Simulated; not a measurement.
# C₃H₄O₂: one molecule under many settings, part 2 of 2

Gaussian basis; the settings change from run to run. The steps go on from the part before.

## (6) revPBE0/pcseg-2

Set apart from the defaults: atoms shaken by 0.15 Å, finite nuclei.

The input, in.yaml:

```yaml
crystal:
  periodic: [false, false, false]
  atoms:
    - {symbol: O, position_ang: [-0.265030, 0.437476, -2.214244]}
    - {symbol: C, position_ang: [-0.220639, 0.122954, -0.873682]}
    - {symbol: C, position_ang: [0.643599, 0.091220, 0.102239]}
    - {symbol: C, position_ang: [-0.396817, -0.255602, 0.985976]}
    - {symbol: O, position_ang: [-1.411746, 0.018242, -0.262209]}
    - {symbol: H, position_ang: [1.346051, -0.919307, -0.090595]}
    - {symbol: H, position_ang: [1.624353, 0.735221, 0.418314]}
    - {symbol: H, position_ang: [-0.527584, -1.113689, 1.373925]}
    - {symbol: H, position_ang: [-0.465702, 0.397790, 1.846856]}
basis:
  gaussian: {orbitals: pcseg-2, nuclear_model: gaussian}
hamiltonian: {xc: {name: revPBE0}}
output: {forces: true}
```

Run with:

```sh
> dft run in.yaml --threads 2 --pin off --events-out ev --progress --plain --max-ram 4352MiB
```

The log of the run:

```text
Functional definition: revPBE0
  name "revPBE0"
  cite "Zhang & Yang, Phys. Rev. Lett. 80, 890 (1998) doi:10.1103/PhysRevLett.80.890"
  cite "Adamo & Barone, J. Chem. Phys. 110, 6158 (1999) doi:10.1063/1.478522"
  cite "Perdew, Burke & Ernzerhof, Phys. Rev. Lett. 77, 3865 (1996) doi:10.1103/PhysRevLett.77.3865"
  parameter a = 0.25
  parameter kappa = 1.245
  parameter beta = 0.06672455060314922
  exchange = (1 - a)*pbe_x(kappa = kappa, mu = beta*pi^2/3) + a*exact_x
  correlation = pbe_c(beta = beta)
996 factors; their error is unknown
mean field evaluation 1: about -7257.7087 eV, gradient 6.0e1 eV
mean field evaluation 2: about -7243.8856 eV, gradient 9.9e1 eV
mean field evaluation 4: about -7265.0948 eV, gradient 4.6e0 eV
mean field evaluation 8: about -7265.1457 eV, gradient 9.6e-2 eV
mean field evaluation 16: about -7265.1575 eV, gradient 1.5e-4 eV
mean field -7265.15751487 eV, -266.9896141707 hartree, gradient 4.4e-5 eV, S^2 0.000000; 0 other end points of the search recorded, 0 dependent functions left out
the calculation of the forces begins
reference -7265.15755466 eV, -266.9896156332 hartree; 19, 19 occupied and 187, 187 virtual orbitals, 996 factors
Total energy: -7265.15755466 eV, -266.9896156332 hartree
Atom 0 at    -0.265030     0.437476    -2.214244 Å, force     1.214139    -2.240665     7.707628 eV/Å
Atom 1 at    -0.220639     0.122954    -0.873682 Å, force    -6.898052     5.045069   -16.083883 eV/Å
Atom 2 at     0.643599     0.091220     0.102239 Å, force    12.503085    -3.388554     4.170237 eV/Å
Atom 3 at    -0.396817    -0.255602     0.985976 Å, force    -2.899053     6.292569     0.358294 eV/Å
Atom 4 at    -1.411746     0.018242    -0.262209 Å, force     2.445272    -1.229022     3.119468 eV/Å
Atom 5 at     1.346051    -0.919307    -0.090595 Å, force    -1.586362     2.050587     0.208677 eV/Å
Atom 6 at     1.624353     0.735221     0.418314 Å, force    -3.053894    -0.633745    -1.131970 eV/Å
Atom 7 at    -0.527584    -1.113689     1.373925 Å, force    -0.859587    -6.797854     1.829119 eV/Å
Atom 8 at    -0.465702     0.397790     1.846856 Å, force    -0.865547     0.901616    -0.177571 eV/Å
Dipole moment:     0.537130    -0.271780     1.224776 e Å
```

Wall time 4 s (2 threads of Arm Neoverse V1, shared host); peak memory 0.41 GiB.

Largest force 18.213 eV/Å, dipole 6.56 D.

## (7) revPBE0/def2-TZVPD

Set apart from the defaults: unrestricted orbitals, atoms shaken by 0.08 Å, relativity set to scalar.

The input, in.yaml:

```yaml
crystal:
  periodic: [false, false, false]
  atoms:
    - {symbol: O, position_ang: [-0.299501, 0.574654, -2.236463]}
    - {symbol: C, position_ang: [-0.230625, 0.251320, -1.039614]}
    - {symbol: C, position_ang: [0.779351, -0.063397, 0.003970]}
    - {symbol: C, position_ang: [-0.421306, -0.259595, 0.784828]}
    - {symbol: O, position_ang: [-1.281934, 0.031731, -0.350479]}
    - {symbol: H, position_ang: [1.345004, -0.836497, -0.205917]}
    - {symbol: H, position_ang: [1.391195, 1.011611, 0.226068]}
    - {symbol: H, position_ang: [-0.739899, -1.243996, 1.169888]}
    - {symbol: H, position_ang: [-0.615594, 0.457562, 1.616884]}
basis:
  gaussian: {orbitals: def2-TZVPD}
magnetization: {spin_polarized: true, initial_magnetization: 0}
hamiltonian: {xc: {name: revPBE0}, pseudopotentials: {relativity: scalar}}
output: {forces: true}
```

Launched as before.

The log of the run:

```text
Functional definition: revPBE0
  name "revPBE0"
  cite "Zhang & Yang, Phys. Rev. Lett. 80, 890 (1998) doi:10.1103/PhysRevLett.80.890"
  cite "Adamo & Barone, J. Chem. Phys. 110, 6158 (1999) doi:10.1063/1.478522"
  cite "Perdew, Burke & Ernzerhof, Phys. Rev. Lett. 77, 3865 (1996) doi:10.1103/PhysRevLett.77.3865"
  parameter a = 0.25
  parameter kappa = 1.245
  parameter beta = 0.06672455060314922
  exchange = (1 - a)*pbe_x(kappa = kappa, mu = beta*pi^2/3) + a*exact_x
  correlation = pbe_c(beta = beta)
1094 factors; their error is unknown
mean field evaluation 1: about -7265.4597 eV, gradient 4.1e1 eV
mean field evaluation 2: about -7259.9814 eV, gradient 5.6e1 eV
mean field evaluation 4: about -7271.9246 eV, gradient 2.8e0 eV
mean field evaluation 8: about -7271.9507 eV, gradient 4.2e-1 eV
mean field evaluation 16: about -7271.9512 eV, gradient 6.1e-5 eV
mean field -7271.95119604 eV, -267.2392773491 hartree, gradient 2.4e-5 eV, S^2 0.000000; 0 other end points of the search recorded, 0 dependent functions left out
the calculation of the forces begins
reference -7271.95124535 eV, -267.2392791611 hartree; 19, 19 occupied and 208, 208 virtual orbitals, 1094 factors
Total energy: -7271.95124535 eV, -267.2392791611 hartree
Relativity: scalar
Atom 0 at    -0.299501     0.574654    -2.236463 Å, force     1.160596    -0.654881     2.943434 eV/Å
Atom 1 at    -0.230625     0.251320    -1.039614 Å, force     0.767329     1.545947    -7.537358 eV/Å
Atom 2 at     0.779351    -0.063397     0.003970 Å, force     0.523763     7.175797     0.394617 eV/Å
Atom 3 at    -0.421306    -0.259595     0.784828 Å, force    -2.981332    -0.587577     3.867735 eV/Å
Atom 4 at    -1.281934     0.031731    -0.350479 Å, force    -2.236574    -0.299343     2.449303 eV/Å
Atom 5 at     1.345004    -0.836497    -0.205917 Å, force     3.232342    -3.690753    -0.901781 eV/Å
Atom 6 at     1.391195     1.011611     0.226068 Å, force    -1.361129    -3.291606    -0.374774 eV/Å
Atom 7 at    -0.739899    -1.243996     1.169888 Å, force     0.722028     0.095903    -0.203967 eV/Å
Atom 8 at    -0.615594     0.457562     1.616884 Å, force     0.172976    -0.293486    -0.637208 eV/Å
Dipole moment:     0.345312    -0.246639     0.925627 e Å
```

Wall time 10 s (2 threads of Arm Neoverse V1, shared host); peak memory 0.62 GiB.

Largest force 7.732 eV/Å, dipole 4.89 D, ⟨S²⟩ 0.000.

## (8) PBE0/aug-pcseg-2

Options: unrestricted orbitals.

The input, in.yaml:

```yaml
crystal:
  periodic: [false, false, false]
  atoms:
    - {symbol: O, position_ang: [-0.250605, 0.460217, -2.284748]}
    - {symbol: C, position_ang: [-0.242265, 0.221618, -1.126106]}
    - {symbol: C, position_ang: [0.780630, 0.015519, -0.023378]}
    - {symbol: C, position_ang: [-0.454829, -0.190051, 0.846795]}
    - {symbol: O, position_ang: [-1.315157, 0.029751, -0.305273]}
    - {symbol: H, position_ang: [1.423546, -0.850839, -0.172693]}
    - {symbol: H, position_ang: [1.386339, 0.895755, 0.187640]}
    - {symbol: H, position_ang: [-0.601159, -1.192141, 1.248983]}
    - {symbol: H, position_ang: [-0.638100, 0.563970, 1.611779]}
basis:
  gaussian: {orbitals: aug-pcseg-2}
magnetization: {spin_polarized: true, initial_magnetization: 0}
hamiltonian: {xc: {name: PBE0}}
```

The command is unchanged.

The log of the run:

```text
Functional definition: PBE0
  name "PBE0"
  cite "Adamo & Barone, J. Chem. Phys. 110, 6158 (1999) doi:10.1063/1.478522"
  cite "Perdew, Burke & Ernzerhof, Phys. Rev. Lett. 77, 3865 (1996) doi:10.1103/PhysRevLett.77.3865"
  parent pbe
  parameter a = 0.25
  parameter kappa = 0.804
  parameter beta = 0.06672455060314922
  exchange = (1 - a)*pbe_x(kappa = kappa, mu = beta*pi^2/3) + a*exact_x
  correlation = pbe_c(beta = beta)
1242 factors; their error is unknown
mean field evaluation 1: about -7257.9080 eV, gradient 4.1e1 eV
mean field evaluation 2: about -7255.5475 eV, gradient 4.9e1 eV
mean field evaluation 4: about -7264.5134 eV, gradient 2.9e0 eV
mean field evaluation 8: about -7264.5336 eV, gradient 3.7e-1 eV
mean field evaluation 16: about -7264.5340 eV, gradient 9.2e-6 eV
mean field -7264.53397159 eV, -266.9666993780 hartree, gradient 9.4e-6 eV, S^2 0.000000; 0 other end points of the search recorded, 0 dependent functions left out
reference -7264.53401768 eV, -266.9667010716 hartree; 19, 19 occupied and 303, 303 virtual orbitals, 1242 factors
Total energy: -7264.53401768 eV, -266.9667010716 hartree
```

Run time: 16 s. Hardware: 2 threads of Arm Neoverse V1, shared host; peak memory 1.1 GiB.

⟨S²⟩ 0.000.

## (9) CCSD(T)/def2-SVP

Options: charge +1, multiplicity 2, a grid of angular degree 47, finite nuclei.

Changes to in.yaml since step 8:

```diff
@@ -13,4 +13,6 @@
 basis:
-  gaussian: {orbitals: aug-pcseg-2}
-magnetization: {spin_polarized: true, initial_magnetization: 0}
-hamiltonian: {xc: {name: PBE0}}
+  gaussian: {orbitals: def2-SVP, final_grid: {core_spheres: 20, valence_spheres: 16, degree: 47}, nuclear_model: gaussian}
+total_charge: 1
+magnetization: {spin_polarized: true, initial_magnetization: 1}
+hamiltonian: {xc: {name: HF}}
+correlation: {method: ccsd_t}
```

The command is unchanged.

The log of the run:

```text
Functional definition: HF
  name "HF"
  cite "Fock, Z. Phys. 61, 126 (1930) doi:10.1007/BF01340294"
  parent pbe
  exchange = exact_x
  correlation = 0
900 factors; integrals over basis functions are off by at most 1.4e-3 eV
mean field evaluation 1: about -7204.5793 eV, gradient 3.5e1 eV
mean field evaluation 2: about -7204.7223 eV, gradient 3.5e1 eV
mean field evaluation 4: about -7211.0649 eV, gradient 5.4e0 eV
mean field evaluation 8: about -7212.6647 eV, gradient 9.1e-1 eV
mean field evaluation 16: about -7212.6959 eV, gradient 8.9e-4 eV
mean field evaluation 32: about -7212.6941 eV, gradient 2.5e-1 eV
mean field evaluation 64: about -7213.1235 eV, gradient 2.4e0 eV
mean field evaluation 96: about -7211.4075 eV, gradient 6.1e0 eV
mean field evaluation 128: about -7213.2782 eV, gradient 7.5e-1 eV
mean field evaluation 160: about -7209.7582 eV, gradient 5.1e0 eV
mean field evaluation 192: about -7210.0178 eV, gradient 1.8e-3 eV
mean field evaluation 224: about -7206.7429 eV, gradient 1.5e-1 eV
mean field -7213.29734012 eV, -265.0837879007 hartree, gradient 2.2e-6 eV, S^2 0.771176; 10 other end points of the search recorded, 0 dependent functions left out
determinant -7213.29734012 eV, -265.0837879007 hartree, with singles and doubles -7233.73485540 eV, -265.8348527342 hartree
determinant -7212.69592647 eV, -265.0616863568 hartree, with singles and doubles -7233.14927787 eV, -265.8133331571 hartree
determinant -7210.01779126 eV, -264.9632667031 hartree, with singles and doubles -7231.35305253 eV, -265.7473230933 hartree
5 core orbitals not correlated: weight in the atoms' cores, before any rotation towards them, 1.000 or more for the frozen orbitals, at most 0.000 for the correlated occupied ones
reference -7213.29734012 eV, -265.0837879007 hartree; 14, 13 occupied and 71, 72 virtual orbitals, 900 factors
second order -19.17753767 eV of doubles, -0.00000000 eV of singles
cycle   1  -20.44349436 eV  change   -6.0e-3 eV  update   7.6e-3
cycle   2  -20.45221572 eV  change   -8.7e-3 eV  update   6.7e-3
cycle   3  -20.45525751 eV  change   -3.0e-3 eV  update   3.9e-3
cycle   4  -20.46317311 eV  change   -7.9e-3 eV  update   2.0e-3
cycle   5  -20.46602390 eV  change   -2.9e-3 eV  update   6.7e-4
cycle   6  -20.46728201 eV  change   -1.3e-3 eV  update   4.6e-4
cycle   7  -20.46673898 eV  change    5.4e-4 eV  update   2.4e-4
cycle   8  -20.46633404 eV  change    4.0e-4 eV  update   1.4e-4
cycle   9  -20.46625443 eV  change    8.0e-5 eV  update   6.8e-5
cycle  10  -20.46638618 eV  change   -1.3e-4 eV  update   3.9e-5
cycle  11  -20.46638752 eV  change   -1.3e-6 eV  update   1.8e-5
perturbative correction -0.72040394 eV, -0.0264743566 hartree
Total energy: -7234.48413158 eV, -265.8623881262 hartree
```

It took 40 s on 2 threads of Arm Neoverse V1, shared host; peak memory 0.73 GiB.

⟨S²⟩ 0.771, T1 0.033.

## (10) All runs side by side

```
              level  charge  multiplicity               geometry  functions  energy (eV)     time
wB97X-V/aug-pcseg-2       0             1                relaxed        322    -7270.362     28 s
      SPW92/cc-pVTZ      -1             2  relaxed, point charge        206    -7213.410     15 s
  CCSD/x2c-TZVPPall       0             1                relaxed        211    -7260.012  1.7 min
 CAM-B3LYP/def2-SVP       0             1                relaxed         90    -7261.117    1.9 s
    revPBE0/pcseg-2       0             1                 shaken        206    -7265.158      4 s
 revPBE0/def2-TZVPD       0             1                 shaken        227    -7271.951     10 s
   PBE0/aug-pcseg-2       0             1                relaxed        322    -7264.534     16 s
   CCSD(T)/def2-SVP       1             2                relaxed         90    -7234.484     40 s
```

## (11) What came out

The summary covers parts 1 to 2.

| quantity | value |
| --- | --- |
| runs | 8 |
| quickest | CAM-B3LYP/def2-SVP, 1.9 s |
| slowest | CCSD/x2c-TZVPPall, 1.7 min |
| spread of total energies, same state and geometry | 10.4 eV |
| dipole, same state and geometry | 4.12 to 4.35 D |

CCSD/x2c-TZVPPall took 55 times as long as CAM-B3LYP/def2-SVP. The jobs differ in tasks and options as well as level. The totals spread over 10 eV; they can't be compared across methods or bases. At the PBE0-D4/def2-TZVP geometry and in the same state, runs without warnings or point charges leave forces up to 0.40 eV/Å (CAM-B3LYP/def2-SVP), against 18.2 eV/Å where the atoms were moved.
